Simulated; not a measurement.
# H₃O (doublet): from Hartree-Fock to the top rungs, aug-cc-pVDZ, part 2 of 2

Gaussian basis; aug-cc-pVDZ, core rule «outside noble gas», up to 1 orbitals frozen. The steps go on from the part before.

### Step 8. CCSDT(Q) on UHF

File in.yaml:

```yaml
crystal:
  periodic: [false, false, false]
  atoms:
    - {symbol: O, position_ang: [0.053909, -0.002347, 0.000000]}
    - {symbol: H, position_ang: [-0.277338, 0.934360, 0.000002]}
    - {symbol: H, position_ang: [-0.289188, -0.448554, 0.883737]}
    - {symbol: H, position_ang: [-0.289189, -0.448551, -0.883738]}
basis:
  gaussian: {orbitals: aug-cc-pVDZ}
magnetization: {spin_polarized: true, initial_magnetization: 1}
correlation: {method: ccsdt_q, electrons: outside_noble_gas}
```

Started as:

```bash
> dft run in.yaml --threads 1 --pin off --events-out ev --progress --plain --max-ram 2393MiB
```

The program printed, shortened:

```text
Functional definition: HF
  name "HF"
  cite "Fock, Z. Phys. 61, 126 (1930) doi:10.1007/BF01340294"
  parent pbe
[...]
825 factors; integrals over basis functions are off by at most 2.2e-7 eV
[...]
mean field -2081.34183558 eV, -76.4879016736 hartree, gradient 2.2e-6 eV, S^2 0.752898; 2 other end points of the search recorded, 0 dependent functions left out
determinant -2081.34183558 eV, -76.4879016736 hartree, with singles and doubles -2088.03870434 eV, -76.7340070609 hartree
determinant -2079.35214114 eV, -76.4147817515 hartree, with singles and doubles -2085.86199115 eV, -76.6540143268 hartree
determinant -2079.21011423 eV, -76.4095623587 hartree, with singles and doubles -2085.68117433 eV, -76.6473694311 hartree
1 core orbitals not correlated: weight in the atoms' cores, before any rotation towards them, 1.000 or more for the frozen orbitals, at most 0.000 for the correlated occupied ones
reference -2081.34183558 eV, -76.4879016736 hartree; 5, 4 occupied and 44, 45 virtual orbitals, 825 factors
second order -6.43344889 eV of doubles, -0.00000000 eV of singles
cycle   1  -6.50946413 eV  change   -7.6e-2 eV  update   6.6e-2
[...]
cycle  14  -6.88867703 eV  change   -2.0e-7 eV  update   5.9e-7
perturbative correction -0.01658759 eV, -0.0006095828 hartree
Total energy: -2088.24710021 eV, -76.7416654679 hartree
```

Wall time 36 s (1 thread of Arm Neoverse V1, shared host); peak memory 0.46 GiB.

From the report: ⟨S²⟩ of the determinant 0.753 (pure doublet: 0.75); correlation -6.9053 eV; T1 0.019; largest double amplitude 0.03.

### Step 9. CASSCF and MRCISD+Q, 9 electrons in 7 orbitals

Edit in.yaml of step 8 so:

```diff
@@ -9,3 +9,3 @@
   gaussian: {orbitals: aug-cc-pVDZ}
-magnetization: {spin_polarized: true, initial_magnetization: 1}
-correlation: {method: ccsdt_q, electrons: outside_noble_gas}
+magnetization: {spin_polarized: false, initial_magnetization: 1}
+correlation: {method: fic_mrcisd_q, electrons: outside_noble_gas, active_space: {window: {electrons: 9, orbitals: 7}, shells: [{species: H, l: s, shell: 1}, {species: O, l: s, shell: 2}, {species: O, l: p, shell: 2}]}}
```

Same command.

The program printed, shortened:

```text
Functional definition: HF
  name "HF"
  cite "Fock, Z. Phys. 61, 126 (1930) doi:10.1007/BF01340294"
  parent pbe
[...]
825 factors; integrals over basis functions are off by at most 2.2e-7 eV
[...]
mean field -2081.31684181 eV, -76.4869831692 hartree, gradient 1.3e-6 eV, S^2 0.750000; 0 other end points of the search recorded, 0 dependent functions left out
reference -2081.31684181 eV, -76.4869831692 hartree; 6, 5 occupied and 44, 45 virtual orbitals, 825 factors
state -2082.77097985 eV, -76.5404217568 hartree
contracted CI cycle   1: correlation 0.00000000 eV, 0.0000000000 hartree, residual 2.50e1 eV
contracted CI cycle   2: correlation -4.92321864 eV, -0.1809249480 hartree, residual 4.95e0 eV
contracted CI cycle   3: correlation -5.14232121 eV, -0.1889768188 hartree, residual 1.09e0 eV
contracted CI cycle   4: correlation -5.15447965 eV, -0.1894236333 hartree, residual 2.89e-1 eV
contracted CI cycle   5: correlation -5.15534792 eV, -0.1894555416 hartree, residual 7.70e-2 eV
contracted CI cycle   6: correlation -5.15541265 eV, -0.1894579204 hartree, residual 2.16e-2 eV
contracted CI cycle   7: correlation -5.15541747 eV, -0.1894580976 hartree, residual 5.19e-3 eV
contracted CI cycle   8: correlation -5.15541774 eV, -0.1894581077 hartree, residual 1.22e-3 eV
state -2082.77097985 eV, -76.5404217568 hartree; corrected -2088.20922487 eV, -76.7402735748 hartree
Total energy: -2088.20922487 eV, -76.7402735748 hartree
Checks for a lower state left out: starts, orbital_swaps
```

Wall time 1.9 s (1 thread of Arm Neoverse V1, shared host).

From the report: 365 determinants; active occupations 2.00, 2.00, 1.98, 1.98, 1.00, 0.02, 0.02.

### Step 10. CASSCF and MRCISD+Q(relaxed), 9 electrons in 7 orbitals

File in.yaml:

```yaml
crystal:
  periodic: [false, false, false]
  atoms:
    - {symbol: O, position_ang: [0.053909, -0.002347, 0.000000]}
    - {symbol: H, position_ang: [-0.277338, 0.934360, 0.000002]}
    - {symbol: H, position_ang: [-0.289188, -0.448554, 0.883737]}
    - {symbol: H, position_ang: [-0.289189, -0.448551, -0.883738]}
basis:
  gaussian: {orbitals: aug-cc-pVDZ}
magnetization: {spin_polarized: false, initial_magnetization: 1}
correlation: {method: fic_mrcisd_q_relaxed, electrons: outside_noble_gas, active_space: {window: {electrons: 9, orbitals: 7}, shells: [{species: H, l: s, shell: 1}, {species: O, l: s, shell: 2}, {species: O, l: p, shell: 2}]}}
```

The command is unchanged.

The program printed, shortened:

```text
Functional definition: HF
  name "HF"
  cite "Fock, Z. Phys. 61, 126 (1930) doi:10.1007/BF01340294"
  parent pbe
[...]
825 factors; integrals over basis functions are off by at most 2.2e-7 eV
[...]
mean field -2081.31684181 eV, -76.4869831692 hartree, gradient 1.3e-6 eV, S^2 0.750000; 0 other end points of the search recorded, 0 dependent functions left out
reference -2081.31684181 eV, -76.4869831692 hartree; 6, 5 occupied and 44, 45 virtual orbitals, 825 factors
state -2082.77097985 eV, -76.5404217568 hartree
contracted CI cycle   1: correlation -0.00000000 eV, -0.0000000000 hartree, residual 2.50e1 eV
contracted CI cycle   2: correlation -4.92321864 eV, -0.1809249480 hartree, residual 5.17e0 eV
contracted CI cycle   3: correlation -5.14344339 eV, -0.1890180581 hartree, residual 1.79e0 eV
contracted CI cycle   4: correlation -5.17336229 eV, -0.1901175575 hartree, residual 6.16e-1 eV
contracted CI cycle   5: correlation -5.17713163 eV, -0.1902560783 hartree, residual 1.99e-1 eV
contracted CI cycle   6: correlation -5.17757054 eV, -0.1902722077 hartree, residual 6.94e-2 eV
contracted CI cycle   7: correlation -5.17762612 eV, -0.1902742504 hartree, residual 2.84e-2 eV
contracted CI cycle   8: correlation -5.17763506 eV, -0.1902745789 hartree, residual 1.29e-2 eV
contracted CI cycle   9: correlation -5.17763690 eV, -0.1902746464 hartree, residual 5.80e-3 eV
contracted CI cycle  10: correlation -5.17763737 eV, -0.1902746637 hartree, residual 3.50e-3 eV
contracted CI cycle  11: correlation -5.17763753 eV, -0.1902746697 hartree, residual 1.59e-3 eV
contracted CI cycle  12: correlation -5.17763756 eV, -0.1902746710 hartree, residual 7.24e-4 eV
state -2082.77097985 eV, -76.5404217568 hartree; corrected -2088.23549901 eV, -76.7412391319 hartree
Total energy: -2088.23549901 eV, -76.7412391319 hartree
Checks for a lower state left out: starts, orbital_swaps
```

Run time: 2.3 s. Hardware: 1 thread of Arm Neoverse V1, shared host.

From the report: 365 determinants; active occupations 2.00, 2.00, 1.98, 1.98, 1.00, 0.02, 0.02.

### Step 11. CASSCF and NEVPT2, 9 electrons in 7 orbitals

File in.yaml:

```yaml
crystal:
  periodic: [false, false, false]
  atoms:
    - {symbol: O, position_ang: [0.053909, -0.002347, 0.000000]}
    - {symbol: H, position_ang: [-0.277338, 0.934360, 0.000002]}
    - {symbol: H, position_ang: [-0.289188, -0.448554, 0.883737]}
    - {symbol: H, position_ang: [-0.289189, -0.448551, -0.883738]}
basis:
  gaussian: {orbitals: aug-cc-pVDZ}
magnetization: {spin_polarized: false, initial_magnetization: 1}
correlation: {method: sc_nevpt2, electrons: outside_noble_gas, active_space: {window: {electrons: 9, orbitals: 7}, shells: [{species: H, l: s, shell: 1}, {species: O, l: s, shell: 2}, {species: O, l: p, shell: 2}]}}
```

Launched as before.

The program printed:

```text
Functional definition: HF
  name "HF"
  cite "Fock, Z. Phys. 61, 126 (1930) doi:10.1007/BF01340294"
  parent pbe
  exchange = exact_x
  correlation = 0
825 factors; integrals over basis functions are off by at most 2.2e-7 eV
mean field evaluation 1: about -2080.1746 eV, gradient 2.3e1 eV
mean field evaluation 2: about -2080.1750 eV, gradient 2.3e1 eV
mean field evaluation 4: about -2081.2974 eV, gradient 2.0e0 eV
mean field evaluation 8: about -2081.3168 eV, gradient 8.1e-2 eV
mean field -2081.31684181 eV, -76.4869831692 hartree, gradient 1.3e-6 eV, S^2 0.750000; 0 other end points of the search recorded, 0 dependent functions left out
reference -2081.31684181 eV, -76.4869831692 hartree; 6, 5 occupied and 44, 45 virtual orbitals, 825 factors
state -2082.77097985 eV, -76.5404217568 hartree
state -2082.77097985 eV, -76.5404217568 hartree; corrected -2087.37860822 eV, -76.7097489759 hartree
Total energy: -2087.37860822 eV, -76.7097489759 hartree
Checks for a lower state left out: starts, orbital_swaps
```

Wall time 1.1 s (1 thread of Arm Neoverse V1, shared host).

From the report: 365 determinants; active occupations 2.00, 2.00, 1.98, 1.98, 1.00, 0.02, 0.02.

### Step 12. How many determinants matter

Natural occupations of the CASSCF valence state about the gap (report; correlated orbitals 1 to 7): 1.998, 1.997, 1.979, 1.979, 1.001, 0.023, 0.023. The count of effectively unpaired electrons, Σ n²(2 − n)², is 1.01; a single determinant of this spin has 1.

### Step 13. The ladder

The yardstick is UCCSDT(Q), where the cluster series has nearly closed. Rows without a time come out of other runs: HF, MP2 and CCSD of CCSD(T), CCSDT of CCSDT(Q), CASSCF and MRCISD of the multireference runs. The times of RCCSD(T), UCCSD(T) include forces.

Differences are taken before rounding.

| method | energy from the lowest RHF (kcal/mol) | from UCCSDT(Q) (kcal/mol) | time |
| --- | --- | --- | --- |
| RHF | 0.00 | +159.82 |  |
| UHF | -0.58 | +159.24 |  |
| RMP2 | -148.88 | +10.93 |  |
| UMP2 | -148.93 | +10.88 |  |
| CISD | -147.39 | +12.42 | 2 s |
| RCCSD | -155.03 | +4.79 |  |
| UCCSD | -155.05 | +4.76 |  |
| RCCSD(T) | -159.24 | +0.58 | 4.5 s |
| UCCSD(T) | -159.24 | +0.57 | 4.4 s |
| BCCD(T) | -159.27 | +0.55 | 2.1 s |
| RCCSDT | -159.43 | +0.38 |  |
| UCCSDT | -159.43 | +0.38 |  |
| RCCSDT(Q) | -159.81 | +0.01 | 41 s |
| UCCSDT(Q) | -159.82 | 0 | 36 s |
| CASSCF valence | -33.53 | +126.28 |  |
| NEVPT2 valence | -139.79 | +20.03 | 1.1 s |
| MRCISD valence | -152.42 | +7.40 |  |
| MRCISD+Q valence | -158.94 | +0.87 | 1.9 s |
| MRCISD+Q(relaxed) valence | -159.55 | +0.27 | 2.3 s |

Among the levels timed on like hardware and quicker than the yardstick, those that no quicker one beats, quickest first: NEVPT2 valence (1.1 s, +20.03 kcal/mol); MRCISD+Q valence (1.9 s, +0.87 kcal/mol); BCCD(T) (2.1 s, +0.55 kcal/mol); MRCISD+Q(relaxed) valence (2.3 s, +0.27 kcal/mol).

### Step 14. What came out

The summary covers parts 1 to 2.

```
                                quantity                                                                                                value
          UCCSDT(Q) below the RHF energy                                                                                           -6.9303 eV
                     RMP2 from UCCSDT(Q)                                                                                      +10.93 kcal/mol
                     UMP2 from UCCSDT(Q)                                                                                      +10.88 kcal/mol
                    RCCSD from UCCSDT(Q)                                                                                       +4.79 kcal/mol
                 RCCSD(T) from UCCSDT(Q)                                                                                       +0.58 kcal/mol
                 UCCSD(T) from UCCSDT(Q)                                                                                       +0.57 kcal/mol
                RCCSDT(Q) from UCCSDT(Q)                                                                                       +0.01 kcal/mol
           NEVPT2 valence from UCCSDT(Q)                                                                                      +20.03 kcal/mol
         MRCISD+Q valence from UCCSDT(Q)                                                                                       +0.87 kcal/mol
MRCISD+Q(relaxed) valence from UCCSDT(Q)                                                                                       +0.27 kcal/mol
       levels within 1 kcal/mol (43 meV)  RCCSD(T), UCCSD(T), BCCD(T), RCCSDT, UCCSDT, RCCSDT(Q), MRCISD+Q valence, MRCISD+Q(relaxed) valence
                           T1 diagnostic                                                                                                0.021
          effectively unpaired electrons                                                                                                 1.01
```

In words: RCCSD(T) lands +0.58 kcal/mol from the yardstick (0.4 % of the correlation energy). One determinant dominates. Of the multireference levels listed MRCISD+Q(relaxed) valence comes nearest in total energy (+0.27 kcal/mol), which doesn't show that its space is the better one. These misses are within one basis, not against nature; the frozen cores of restricted and unrestricted runs differ, which can shift their rows.

For cost: MRCISD+Q(relaxed) valence gets within 0.27 kcal/mol in 2.3 s, where UCCSDT(Q) took 36 s; the quickest level in the cost chart, NEVPT2 valence, takes 1.1 s and misses by 20.03 kcal/mol.
